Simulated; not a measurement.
With plane-wave PAW PBEsol, Mg in the hcp (Mg type) structure (P6_3/mmc) relaxes to a = 3.189 Å, c = 5.109 Å. Mg has 12 nearest neighbours from 3.15 Å (anticuboctahedral).

Electronic character: metallic (no gap).

Measured, for comparison: V (Å³/atom) 22.65 [static lattice; 0 K; as given in K. Lejaeghere, V. Van Speybroeck, G. Van Oost et al., Critical reviews in solid state and materials sciences (2013), arXiv:1204.2733] against 22.50. The calculation is for a static lattice.

The cell was relaxed with PBEsol under the symmetry of its start. Axis ratios of metals converge slowly with the k-mesh, so a and c are less sure than the volume.

Potentials: the later of the program's two PAW sets.
